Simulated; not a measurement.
# BSiH5 (singlet): correlated methods under varied settings at distance B1–H4 along a hydrogen transfer = 1.501 Å

Aim: run BSiH5 (singlet) at one geometry under a spread of methods and options, and see what each costs and gives.

Program: an electronic-structure code, Gaussian basis. Level of theory: the settings change from run to run. These are calculated values, not measurements.

6 further runs of the same task are left out: 1 for a mislabelled method, 4 that didn't finish, 1 set aside as unsound or not needed.

**1. What is computed**

The geometry derives from fragments relaxed apart (PBE0/def2-TZVP) and kept rigid, so it is no stationary point. A hydrogen atom is moved between rigid fragments.

7 atoms, charge 0, spin multiplicity 1.

Atoms are counted from 1 here; the program's logs count them from 0.

Bond lengths: B1–H2 1.193 Å, B1–H3 1.193 Å, Si5–H6 1.526 Å, Si5–H7 1.526 Å. Angles: H2–B1–H3 120.0°, H6–Si5–H7 91.2°.

**2. BCCD on UHF/def2-mTZVP**

in.yaml

```yaml
crystal:
  periodic: [false, false, false]
  atoms:
    - {symbol: B, position_ang: [-2.330281, 0.040114, 0.000000]}
    - {symbol: H, position_ang: [-2.927014, 1.073685, 0.000000]}
    - {symbol: H, position_ang: [-2.927014, -0.993457, 0.000000]}
    - {symbol: H, position_ang: [-0.829281, 0.040114, 0.000000]}
    - {symbol: Si, position_ang: [1.019719, 0.040114, 0.000000]}
    - {symbol: H, position_ang: [1.631900, -0.834170, 1.090012]}
    - {symbol: H, position_ang: [1.631900, -0.834170, -1.090012]}
basis:
  gaussian: {orbitals: def2-mTZVP}
magnetization: {spin_polarized: true, initial_magnetization: 0}
correlation: {method: bccd, electrons: outside_noble_gas}
scf: {lower_state_search: light}
```

Run with:

```console
> dft run in.yaml --threads 1 --pin off --events-out ev --progress --plain --max-ram 2393MiB
```

Output:

```text
Functional definition: HF
  name "HF"
  cite "Fock, Z. Phys. 61, 126 (1930) doi:10.1007/BF01340294"
  parent pbe
  exchange = exact_x
  correlation = 0
539 factors; integrals over basis functions are off by at most 9.7e-4 eV
mean field evaluation 1: about -8607.6149 eV, gradient 9.2e0 eV
mean field evaluation 2: about -8607.6132 eV, gradient 9.2e0 eV
mean field evaluation 4: about -8608.6878 eV, gradient 7.6e-1 eV
mean field evaluation 8: about -8608.6962 eV, gradient 2.2e-3 eV
mean field evaluation 16: about -8608.7769 eV, gradient 3.1e-3 eV
mean field evaluation 32: about -8608.6962 eV, gradient 1.3e-5 eV
mean field evaluation 64: about -8607.0621 eV, gradient 2.0e-2 eV
mean field evaluation 96: about -8607.1471 eV, gradient 4.4e-2 eV
mean field evaluation 128: about -8607.0629 eV, gradient 1.1e-1 eV
mean field evaluation 160: about -8607.5654 eV, gradient 5.1e0 eV
mean field evaluation 192: about -8607.1470 eV, gradient 1.2e-2 eV
mean field -8608.77692425 eV, -316.3667167277 hartree, gradient 3.0e-6 eV, S^2 0.399620; 6 other end points of the search recorded, 0 dependent functions left out
determinant -8608.77692425 eV, -316.3667167277 hartree, with singles and doubles -8613.96468020 eV, -316.5573632423 hartree
determinant -8607.14701638 eV, -316.3068187182 hartree, with singles and doubles -8612.36456661 eV, -316.4985601525 hartree
determinant -8607.06213266 eV, -316.3036992990 hartree, with singles and doubles -8612.02408826 eV, -316.4860478039 hartree
6 core orbitals not correlated: weight in the atoms' cores, before any rotation towards them, 1.000 or more for the frozen orbitals, at most 0.000 for the correlated occupied ones
reference -8608.77692425 eV, -316.3667167277 hartree; 6, 6 occupied and 44, 44 virtual orbitals, 539 factors
second order -3.92684532 eV of doubles, -0.00000000 eV of singles
cycle   1  -5.21253359 eV  change   -2.1e-1 eV  update   4.0e-2
cycle   2  -5.21756438 eV  change   -5.0e-3 eV  update   1.8e-2
cycle   3  -5.21611959 eV  change    1.4e-3 eV  update   1.3e-2
cycle   4  -5.22179234 eV  change   -5.7e-3 eV  update   1.1e-2
cycle   5  -5.22684234 eV  change   -5.0e-3 eV  update   7.9e-3
cycle   6  -5.22908624 eV  change   -2.2e-3 eV  update   5.0e-3
cycle   7  -5.22681713 eV  change    2.3e-3 eV  update   2.7e-3
cycle   8  -5.22411300 eV  change    2.7e-3 eV  update   1.1e-3
cycle   9  -5.22433107 eV  change   -2.2e-4 eV  update   4.5e-4
cycle  10  -5.22453772 eV  change   -2.1e-4 eV  update   2.3e-4
cycle  11  -5.22442902 eV  change    1.1e-4 eV  update   1.0e-4
cycle  12  -5.22438571 eV  change    4.3e-5 eV  update   5.7e-5
cycle  13  -5.22438550 eV  change    2.0e-7 eV  update   3.3e-5
cycle  14  -5.22439539 eV  change   -9.9e-6 eV  update   1.9e-5
cycle  15  -5.22439074 eV  change    4.7e-6 eV  update   9.1e-6
Total energy: -8614.00131500 eV, -316.5587095463 hartree
```

Run time: 3.8 s. Hardware: 1 thread of Arm Neoverse V1, shared host.

From the report: ⟨S²⟩ of the determinant 0.400 (pure singlet: 0.00); correlation -5.2244 eV; largest double amplitude 0.11.

**3. CCSD/6-31G**

in.yaml, as its differences from that of step 2:

```diff
@@ -11,5 +11,5 @@
 basis:
-  gaussian: {orbitals: def2-mTZVP}
+  gaussian: {orbitals: 6-31G, fitting: {mean_field: def2-universal-jkfit}}
 magnetization: {spin_polarized: true, initial_magnetization: 0}
-correlation: {method: bccd, electrons: outside_noble_gas}
-scf: {lower_state_search: light}
+hamiltonian: {xc: {name: PBE}}
+correlation: {method: ccsd, electrons: outside_noble_gas}
```

Same command.

Output:

```text
Functional definition: PBE
  name "PBE"
  cite "Perdew, Burke & Ernzerhof, Phys. Rev. Lett. 77, 3865 (1996) doi:10.1103/PhysRevLett.77.3865"
  parent pbe
  parameter kappa = 0.804
  parameter beta = 0.06672455060314922
  exchange = pbe_x(kappa = kappa, mu = beta*pi^2/3)
  correlation = pbe_c(beta = beta)
293 factors; integrals over basis functions are off by at most 9.0e-2 eV
mean field evaluation 1: about -8623.4439 eV, gradient 8.3e0 eV
mean field evaluation 2: about -8623.4441 eV, gradient 8.3e0 eV
mean field evaluation 4: about -8623.3624 eV, gradient 7.2e0 eV
mean field evaluation 8: about -8624.0811 eV, gradient 3.2e-2 eV
mean field evaluation 16: about -8624.0811 eV, gradient 5.1e-7 eV
mean field evaluation 32: about -8620.2253 eV, gradient 4.7e0 eV
mean field evaluation 64: about -8624.0781 eV, gradient 1.2e-1 eV
mean field evaluation 96: about -8621.9216 eV, gradient 2.6e0 eV
mean field -8624.08111945 eV, -316.9291355278 hartree, gradient 5.1e-7 eV, S^2 0.000000; 9 other end points of the search recorded, 0 dependent functions left out
6 core orbitals not correlated: weight in the atoms' cores, before any rotation towards them, 1.000 or more for the frozen orbitals, at most 0.000 for the correlated occupied ones
reference -8606.44596206 eV, -316.2810554471 hartree; 6, 6 occupied and 20, 20 virtual orbitals, 293 factors
second order -3.19556358 eV of doubles, -0.30861213 eV of singles
cycle   1  -4.08090465 eV  change   -5.9e-1 eV  update   7.0e-2
cycle   2  -4.34983852 eV  change   -2.7e-1 eV  update   3.0e-2
cycle   3  -4.39446300 eV  change   -4.5e-2 eV  update   1.1e-2
cycle   4  -4.39774446 eV  change   -3.3e-3 eV  update   4.9e-3
cycle   5  -4.39771104 eV  change    3.3e-5 eV  update   1.8e-3
cycle   6  -4.39723287 eV  change    4.8e-4 eV  update   7.7e-4
cycle   7  -4.39710583 eV  change    1.3e-4 eV  update   2.7e-4
cycle   8  -4.39712199 eV  change   -1.6e-5 eV  update   1.2e-4
cycle   9  -4.39712752 eV  change   -5.5e-6 eV  update   6.2e-5
cycle  10  -4.39711890 eV  change    8.6e-6 eV  update   3.3e-5
cycle  11  -4.39712222 eV  change   -3.3e-6 eV  update   1.6e-5
cycle  12  -4.39712043 eV  change    1.8e-6 eV  update   6.9e-6
Total energy: -8610.84308249 eV, -316.4426466423 hartree
```

Wall time 4.8 s (1 thread of Arm Neoverse V1, shared host).

From the report: ⟨S²⟩ of the determinant 0.000 (pure singlet: 0.00); correlation -4.3971 eV; T1 0.023; largest double amplitude 0.13. The orbitals are Kohn-Sham ones, so correlation energy and T1 don't compare with those on Hartree-Fock orbitals.

**4. CCSDT on UHF/STO-3G**

in.yaml, as its differences from that of step 3:

```diff
@@ -11,5 +11,6 @@
 basis:
-  gaussian: {orbitals: 6-31G, fitting: {mean_field: def2-universal-jkfit}}
+  gaussian: {orbitals: STO-3G}
 magnetization: {spin_polarized: true, initial_magnetization: 0}
-hamiltonian: {xc: {name: PBE}}
-correlation: {method: ccsd, electrons: outside_noble_gas}
+correlation: {method: ccsdt, electrons: valence}
+scf: {lower_state_search: off}
+output: {forces: true}
```

The command is unchanged.

Output:

```text
Functional definition: HF
  name "HF"
  cite "Fock, Z. Phys. 61, 126 (1930) doi:10.1007/BF01340294"
  parent pbe
  exchange = exact_x
  correlation = 0
these checks for a lower state are left out or cut short: starts, cluster_reference, orbital_swaps, neighbouring_geometries, increment
303 factors; integrals over basis functions are off by at most 3.2e-8 eV
mean field evaluation 1: about -8507.0949 eV, gradient 9.4e0 eV
mean field evaluation 2: about -8507.1063 eV, gradient 9.3e0 eV
mean field evaluation 4: about -8508.1846 eV, gradient 5.4e-1 eV
mean field evaluation 8: about -8508.1883 eV, gradient 2.0e-6 eV
mean field evaluation 16: about -8508.2819 eV, gradient 4.8e-4 eV
mean field -8508.28069395 eV, -312.6735483827 hartree, gradient 2.0e-6 eV, S^2 0.368889; 1 other end points of the search recorded, 0 dependent functions left out
6 core orbitals not correlated: weight in the atoms' cores, before any rotation towards them, 1.000 or more for the frozen orbitals, at most 0.000 for the correlated occupied ones
reference -8508.28069395 eV, -312.6735483827 hartree; 6, 6 occupied and 7, 7 virtual orbitals, 303 factors
second order -1.99381514 eV of doubles, -0.00000000 eV of singles
cycle   1  -2.62551672 eV  change   -6.3e-1 eV  update   7.5e-2
cycle   2  -3.03927103 eV  change   -4.1e-1 eV  update   4.2e-2
cycle   3  -3.10090694 eV  change   -6.2e-2 eV  update   2.8e-2
cycle   4  -3.16427768 eV  change   -6.3e-2 eV  update   2.3e-2
cycle   5  -3.22188910 eV  change   -5.8e-2 eV  update   1.8e-2
cycle   6  -3.25923618 eV  change   -3.7e-2 eV  update   1.2e-2
cycle   7  -3.26411911 eV  change   -4.9e-3 eV  update   7.7e-3
cycle   8  -3.27316494 eV  change   -9.0e-3 eV  update   3.4e-3
cycle   9  -3.27304543 eV  change    1.2e-4 eV  update   2.0e-3
cycle  10  -3.27014834 eV  change    2.9e-3 eV  update   8.5e-4
cycle  11  -3.27039541 eV  change   -2.5e-4 eV  update   3.3e-4
cycle  12  -3.27044075 eV  change   -4.5e-5 eV  update   1.4e-4
cycle  13  -3.27043659 eV  change    4.2e-6 eV  update   6.1e-5
cycle  14  -3.27053847 eV  change   -1.0e-4 eV  update   3.0e-5
cycle  15  -3.27053674 eV  change    1.7e-6 eV  update   1.1e-5
cycle  16  -3.27053449 eV  change    2.2e-6 eV  update   6.0e-6
cycle  17  -3.27052572 eV  change    8.8e-6 eV  update   3.6e-6
cycle  18  -3.27052637 eV  change   -6.5e-7 eV  update   1.8e-6
cycle  19  -3.27052832 eV  change   -1.9e-6 eV  update   1.1e-6
cycle  20  -3.27052916 eV  change   -8.4e-7 eV  update   9.2e-7
cycle  21  -3.27052943 eV  change   -2.7e-7 eV  update   4.4e-7
the calculation of the forces begins
Total energy: -8511.55122337 eV, -312.7937381224 hartree
Atom 0 at    -2.330281     0.040114     0.000000 Å, force     2.988573    -0.273152     0.000000 eV/Å
Atom 1 at    -2.927014     1.073685     0.000000 Å, force     0.244564    -0.111637     0.000000 eV/Å
Atom 2 at    -2.927014    -0.993457     0.000000 Å, force     0.157846     0.122956     0.000000 eV/Å
Atom 3 at    -0.829281     0.040114     0.000000 Å, force    -4.096422    -0.006923    -0.000000 eV/Å
Atom 4 at     1.019719     0.040114     0.000000 Å, force     1.987812    -0.266382    -0.000000 eV/Å
Atom 5 at     1.631900    -0.834170     1.090012 Å, force    -0.641187     0.267569    -0.498443 eV/Å
Atom 6 at     1.631900    -0.834170    -1.090012 Å, force    -0.641187     0.267569     0.498443 eV/Å
Dipole moment:    -0.121681     0.035010    -0.000000 e Å
Checks for a lower state left out: starts, cluster_reference, orbital_swaps, neighbouring_geometries, increment
```

It took 2.1 s on 1 thread of Arm Neoverse V1, shared host.

From the report: ⟨S²⟩ of the determinant 0.369 (pure singlet: 0.00); correlation -3.2705 eV; T1 0.076; largest double amplitude 0.20.

[end of part 1 of 2]
